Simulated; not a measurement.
# Al₃H (singlet): correlated methods under varied settings

What do other methods and options give for Al₃H (singlet) at this geometry, and how long do they take?

Program: an electronic-structure code, Gaussian basis. Level of theory: the settings change from run to run. These are calculated values, not measurements.

23 further runs of the same task are left out: 10 that didn't finish, 13 set aside as unsound or not needed. Runs told in other sessions of the task aren't counted.

## Step 1: The system

The geometry is a PBE0/def2-TZVP stationary point (not a proven minimum) of the parent state, kept for this charge and spin.

4 atoms, charge 0, spin multiplicity 1.

Atoms are counted from 1 here; the program's logs count them from 0.

Bond lengths: Al1–Al2 2.593 Å, Al1–H4 1.950 Å, Al2–Al3 2.593 Å, Al2–H4 1.874 Å, Al3–H4 1.950 Å. Angles: Al2–Al1–H4 46.1°, Al1–Al2–Al3 97.1°, Al1–Al2–H4 48.5°, Al3–Al2–H4 48.5°, Al2–Al3–H4 46.1°, Al1–H4–Al2 85.4°, Al1–H4–Al3 170.8°, Al2–H4–Al3 85.4°.

As a file:

| atom | x (Å) | y (Å) | z (Å) |
| --- | --- | --- | --- |
| Al1 | 0.0000 | 0.5635 | 1.9433 |
| Al2 | 0.0000 | -1.1538 | 0.0000 |
| Al3 | 0.0000 | 0.5635 | -1.9433 |
| H4 | 0.0000 | 0.7202 | 0.0000 |

## Step 2: CCSD(T) on UHF/cc-pVDZ

The input, in.yaml:

```yaml
crystal:
  periodic: [false, false, false]
  atoms:
    - {symbol: Al, position_ang: [0.000000, 0.563450, 1.943331]}
    - {symbol: Al, position_ang: [0.000000, -1.153806, 0.000000]}
    - {symbol: Al, position_ang: [0.000000, 0.563450, -1.943331]}
    - {symbol: H, position_ang: [0.000000, 0.720211, 0.000000]}
basis:
  gaussian: {orbitals: cc-pVDZ, point_charges: [{charge: -1.00, position_ang: [2.776, 0.491, -0.606]}]}
magnetization: {spin_polarized: true, initial_magnetization: 0}
correlation: {method: ccsd_t, electrons: outside_noble_gas, diis_vectors: 1}
```

On the command line:

```bash
dft run in.yaml --threads 1 --pin off --events-out ev --progress --plain --max-ram 2393MiB
```

Standard output (excerpt; [...] marks lines left out):

```text
Functional definition: HF
  name "HF"
  cite "Fock, Z. Phys. 61, 126 (1930) doi:10.1007/BF01340294"
  parent pbe
[...]
588 factors; integrals over basis functions are off by at most 1.3e-3 eV
[...]
mean field -19763.44098885 eV, -726.2930601986 hartree, gradient 2.6e-6 eV, S^2 1.106014; 19 other end points of the search recorded, 0 dependent functions left out
determinant -19763.44098885 eV, -726.2930601986 hartree, with singles and doubles -19768.61174195 eV, -726.4830818702 hartree
determinant -19763.28897191 eV, -726.2874736791 hartree, with singles and doubles -19768.52006073 eV, -726.4797126477 hartree
determinant -19762.04091393 eV, -726.2416083943 hartree, with singles and doubles -19767.34757939 eV, -726.4366247533 hartree
determinant -19761.66615333 eV, -726.2278361965 hartree, with singles and doubles -19766.80043749 eV, -726.4165176592 hartree
determinant -19763.44098885 eV, -726.2930601986 hartree, with singles and doubles -19768.62663608 eV, -726.4836292195 hartree
determinant -19763.28897191 eV, -726.2874736791 hartree, with singles and doubles -19768.52562541 eV, -726.4799171459 hartree
determinant -19763.07382959 eV, -726.2795673449 hartree, with singles and doubles -19768.58957943 eV, -726.4822674126 hartree
determinant -19763.07382959 eV, -726.2795673449 hartree, with singles and doubles -19768.58961645 eV, -726.4822687734 hartree
determinant -19761.51265995 eV, -726.2221954187 hartree, with singles and doubles -19767.70635564 eV, -726.4498095372 hartree
15 core orbitals not correlated: weight in the atoms' cores, before any rotation towards them, 1.000 or more for the frozen orbitals, at most 0.000 for the correlated occupied ones
reference -19763.44098885 eV, -726.2930601986 hartree; 5, 5 occupied and 39, 39 virtual orbitals, 588 factors
second order -3.84392977 eV of doubles, -0.00000000 eV of singles
cycle   1  -5.18564609 eV  change    1.1e-6 eV  update   5.4e-6
perturbative correction -0.25320724 eV, -0.0093051944 hartree
Total energy: -19768.87984217 eV, -726.4929343718 hartree
```

It took 40 s on 1 thread of Arm Neoverse N1, shared host.

From the report: ⟨S²⟩ of the determinant 1.106 (pure singlet: 0.00); correlation -5.4389 eV; T1 0.073; largest double amplitude 0.06. The determinant of CCSD(T) (⟨S²⟩ 1.11) is far from a pure spin state, so its energy mixes those of several spin states; high orders of coupled cluster remove much of that, low ones don't.

## Step 3: BCCD(T) on RHF/def2-mTZVP

The input, in.yaml:

```yaml
crystal:
  periodic: [false, false, false]
  atoms:
    - {symbol: Al, position_ang: [0.000000, 0.563450, 1.943331]}
    - {symbol: Al, position_ang: [0.000000, -1.153806, 0.000000]}
    - {symbol: Al, position_ang: [0.000000, 0.563450, -1.943331]}
    - {symbol: H, position_ang: [0.000000, 0.720211, 0.000000]}
basis:
  gaussian: {orbitals: def2-mTZVP}
magnetization: {spin_polarized: false}
correlation: {method: bccd_t, electrons: outside_noble_gas}
```

Same command.

Standard output (excerpt; [...] marks lines left out):

```text
Functional definition: HF
  name "HF"
  cite "Fock, Z. Phys. 61, 126 (1930) doi:10.1007/BF01340294"
  parent pbe
[...]
613 factors; integrals over basis functions are off by at most 5.9e-4 eV
[...]
mean field -19761.37298492 eV, -726.2170624560 hartree, gradient 6.2e-9 eV, S^2 0.000000; 7 other end points of the search recorded, 0 dependent functions left out; unrestricted orbitals would lower it
determinant -19761.37298492 eV, -726.2170624560 hartree, with singles and doubles -19766.15773030 eV, -726.3928986056 hartree
determinant -19760.95625702 eV, -726.2017479882 hartree, with singles and doubles -19766.30178534 eV, -726.3981925305 hartree
determinant -19761.37298492 eV, -726.2170624560 hartree, with singles and doubles -19766.13351522 eV, -726.3920087177 hartree
determinant -19760.95625702 eV, -726.2017479882 hartree, with singles and doubles -19766.27377107 eV, -726.3971630252 hartree
[...]
15 core orbitals not correlated: weight in the atoms' cores, before any rotation towards them, 1.000 or more for the frozen orbitals, at most 0.000 for the correlated occupied ones
reference -19760.95625702 eV, -726.2017479882 hartree; 5, 5 occupied and 49, 49 virtual orbitals, 613 factors
second order -4.46443379 eV of doubles, -0.00000000 eV of singles
cycle   1  -5.27076435 eV  change    4.7e-2 eV  update   1.6e-2
[...]
cycle  10  -5.27684385 eV  change    3.0e-6 eV  update   7.7e-6
perturbative correction -0.44870277 eV, -0.0164895226 hartree
Total energy: -19766.68180364 eV, -726.4121579456 hartree
```

It took 8.5 s on 1 thread of Arm Neoverse N1, shared host.

From the report: correlation -5.7255 eV; largest double amplitude 0.13.

## Step 4: CASSCF(4,2)/STO-3G

in.yaml, as its differences from that of step 3:

```diff
@@ -8,4 +8,4 @@
 basis:
-  gaussian: {orbitals: def2-mTZVP}
-magnetization: {spin_polarized: false}
-correlation: {method: bccd_t, electrons: outside_noble_gas}
+  gaussian: {orbitals: STO-3G}
+correlation: {active_space: {window: {electrons: 4, orbitals: 2}}}
+scf: {lower_state_search: light}
```

Launched as before.

Standard output:

```text
Functional definition: HF
  name "HF"
  cite "Fock, Z. Phys. 61, 126 (1930) doi:10.1007/BF01340294"
  parent pbe
  exchange = exact_x
  correlation = 0
291 factors; integrals over basis functions are off by at most 1.0e-4 eV
mean field evaluation 1: about -19518.9123 eV, gradient 7.2e0 eV
mean field evaluation 2: about -19518.9357 eV, gradient 7.1e0 eV
mean field evaluation 4: about -19519.3230 eV, gradient 5.5e-1 eV
mean field evaluation 8: about -19519.3283 eV, gradient 1.5e-6 eV
mean field -19519.32829379 eV, -717.3220841207 hartree, gradient 9.2e-6 eV, S^2 0.000000; 0 other end points of the search recorded, 0 dependent functions left out
reference -19519.32829379 eV, -717.3220841207 hartree; 20, 20 occupied and 8, 8 virtual orbitals, 291 factors
state -19519.32829379 eV, -717.3220841207 hartree
Total energy: -19519.32829379 eV, -717.3220841207 hartree
```

Run time: 0.3 s. Hardware: 1 thread of Arm Neoverse N1, shared host.

From the report: 1 determinant; active occupations 2.00, 2.00. With so small a space the active step adds no correlation: the energy is the mean field's.

## Step 5: CASSCF(2,4)/STO-3G

in.yaml, as its differences from that of step 4:

```diff
@@ -9,3 +9,3 @@
   gaussian: {orbitals: STO-3G}
-correlation: {active_space: {window: {electrons: 4, orbitals: 2}}}
-scf: {lower_state_search: light}
+correlation: {active_space: {window: {electrons: 2, orbitals: 4}}}
+accuracy: high
```

Same command.

Standard output (excerpt; [...] marks lines left out):

```text
Functional definition: HF
  name "HF"
  cite "Fock, Z. Phys. 61, 126 (1930) doi:10.1007/BF01340294"
  parent pbe
[...]
501 factors; integrals over basis functions are off by at most 2.8e-9 eV
[...]
mean field -19519.32825535 eV, -717.3220827082 hartree, gradient 2.9e-8 eV, S^2 0.000000; 0 other end points of the search recorded, 0 dependent functions left out
reference -19519.32825535 eV, -717.3220827082 hartree; 20, 20 occupied and 8, 8 virtual orbitals, 501 factors
state -19520.03911540 eV, -717.3482063331 hartree
[...]
Total energy: -19520.03911540 eV, -717.3482063331 hartree
```

It took 4 s on 1 thread of Arm Neoverse N1, shared host.

From the report: 16 determinants; active occupations 1.93, 0.04, 0.03, 0.01.

## Step 6: CCSDT on RHF/cc-pVDZ

in.yaml, as its differences from that of step 5:

```diff
@@ -8,4 +8,4 @@
 basis:
-  gaussian: {orbitals: STO-3G}
-correlation: {active_space: {window: {electrons: 2, orbitals: 4}}}
-accuracy: high
+  gaussian: {orbitals: cc-pVDZ}
+magnetization: {spin_polarized: false}
+correlation: {method: ccsdt, electrons: outside_noble_gas}
```

Launched as before.

Standard output (excerpt; [...] marks lines left out):

```text
Functional definition: HF
  name "HF"
  cite "Fock, Z. Phys. 61, 126 (1930) doi:10.1007/BF01340294"
  parent pbe
[...]
1144 factors; integrals over basis functions are off by at most 1.4e-7 eV
[...]
mean field -19761.46070957 eV, -726.2202862776 hartree, gradient 1.7e-6 eV, S^2 0.000000; 9 other end points of the search recorded, 0 dependent functions left out; unrestricted orbitals would lower it
determinant -19761.46070957 eV, -726.2202862776 hartree, with singles and doubles -19767.14623593 eV, -726.4292255175 hartree
determinant -19761.45594084 eV, -726.2201110300 hartree, with singles and doubles -19767.08654989 eV, -726.4270320961 hartree
determinant -19761.15308977 eV, -726.2089814583 hartree, with singles and doubles -19767.33327923 eV, -726.4360992320 hartree
determinant -19761.46070957 eV, -726.2202862776 hartree, with singles and doubles -19767.09526884 eV, -726.4273525115 hartree
determinant -19761.45594084 eV, -726.2201110300 hartree, with singles and doubles -19767.08797883 eV, -726.4270846087 hartree
determinant -19761.15308977 eV, -726.2089814583 hartree, with singles and doubles -19767.33300390 eV, -726.4360891137 hartree
15 core orbitals not correlated: weight in the atoms' cores, before any rotation towards them, 1.000 or more for the frozen orbitals, at most 0.000 for the correlated occupied ones
reference -19761.15308977 eV, -726.2089814583 hartree; 5, 5 occupied and 39, 39 virtual orbitals, 1144 factors
second order -5.27398685 eV of doubles, -0.00000000 eV of singles
cycle   1  -5.76187618 eV  change   -4.9e-1 eV  update   1.6e-1
[...]
cycle  27  -6.71655753 eV  change    2.0e-7 eV  update   6.2e-7
Total energy: -19767.86964730 eV, -726.4558103950 hartree
```

It took 24 s on 1 thread of Arm Neoverse N1, shared host.

From the report: correlation -6.7166 eV; T1 0.035; largest double amplitude 0.16.

## Step 7: BCCD(T) on UHF/cc-pVDZ

in.yaml, as its differences from that of step 6:

```diff
@@ -9,3 +9,3 @@
   gaussian: {orbitals: cc-pVDZ}
-magnetization: {spin_polarized: false}
-correlation: {method: ccsdt, electrons: outside_noble_gas}
+magnetization: {spin_polarized: true, initial_magnetization: 0}
+correlation: {method: bccd_t, electrons: outside_noble_gas}
```

Launched as before.

Standard output (excerpt; [...] marks lines left out):

```text
Functional definition: HF
  name "HF"
  cite "Fock, Z. Phys. 61, 126 (1930) doi:10.1007/BF01340294"
  parent pbe
[...]
588 factors; integrals over basis functions are off by at most 1.3e-3 eV
[...]
mean field -19762.35517924 eV, -726.2531574315 hartree, gradient 2.1e-6 eV, S^2 1.363974; 43 other end points of the search recorded, 0 dependent functions left out
determinant -19762.35517924 eV, -726.2531574315 hartree, with singles and doubles -19767.56853090 eV, -726.4447445712 hartree
determinant -19762.31141944 eV, -726.2515492886 hartree, with singles and doubles -19767.59928705 eV, -726.4458748392 hartree
determinant -19761.65617866 eV, -726.2274696342 hartree, with singles and doubles -19766.98910268 eV, -726.4234509772 hartree
determinant -19761.63909040 eV, -726.2268416523 hartree, with singles and doubles -19766.98970718 eV, -726.4234731921 hartree
[...]
determinant -19761.48504187 eV, -726.2211804732 hartree, with singles and doubles -19767.25207740 eV, -726.4331151199 hartree
determinant -19761.46067777 eV, -726.2202851088 hartree, with singles and doubles -19767.09520835 eV, -726.4273502885 hartree
15 core orbitals not correlated: weight in the atoms' cores, before any rotation towards them, 1.000 or more for the frozen orbitals, at most 0.000 for the correlated occupied ones
reference -19762.31141944 eV, -726.2515492886 hartree; 5, 5 occupied and 39, 39 virtual orbitals, 588 factors
second order -4.01914047 eV of doubles, -0.00000000 eV of singles
cycle   1  -5.28212577 eV  change    7.0e-3 eV  update   1.8e-2
[...]
cycle  12  -5.27054298 eV  change   -5.0e-6 eV  update   1.0e-5
perturbative correction -0.33505577 eV, -0.0123130726 hartree
WARN: the results are in doubt because among natural orbitals full CI differs from the method by +0.222 eV
Total energy: -19767.91701819 eV, -726.4575512431 hartree
In doubt: among natural orbitals full CI differs from the method by +0.222 eV
```

It took 92 s on 1 thread of Arm Neoverse N1, shared host.

From the report: ⟨S²⟩ of the determinant 1.241 (pure singlet: 0.00); correlation -5.6056 eV; largest double amplitude 0.07. The determinant of BCCD(T) (⟨S²⟩ 1.24) is far from a pure spin state, so its energy mixes those of several spin states; that is harmless only where they are near-degenerate. Mind the lines of doubt at the end of the log.

## Step 8: The runs in one table

 † marks a result that the program doubts.

| level | correlated | functions | energy (eV) | time |
| --- | --- | --- | --- | --- |
| CCSD(T) on UHF/cc-pVDZ (beside a point charge) | outside noble gas | 59 | -19768.8798 | 40 s |
| BCCD(T) on RHF/def2-mTZVP | outside noble gas | 69 | -19766.6818 | 8.5 s |
| CASSCF(4,2)/STO-3G |  | 28 | -19519.3283 | 0.3 s |
| CASSCF(2,4)/STO-3G |  | 28 | -19520.0391 | 4 s |
| CCSDT on RHF/cc-pVDZ | outside noble gas | 59 | -19767.8696 | 24 s |
| BCCD(T) on UHF/cc-pVDZ † | outside noble gas | 59 | -19767.9170 | 92 s |

## Step 9: Outcome

| quantity | value |
| --- | --- |
| runs | 6 |
| quickest | CASSCF(4,2)/STO-3G, 0.3 s |
| slowest | BCCD(T) on UHF/cc-pVDZ †, 92 s |

Total energies in different bases, with other cores or another treatment of relativity can't be set against each other. BCCD(T) on UHF/cc-pVDZ † took 305 times as long as CASSCF(4,2)/STO-3G; the jobs differ in more than the method.
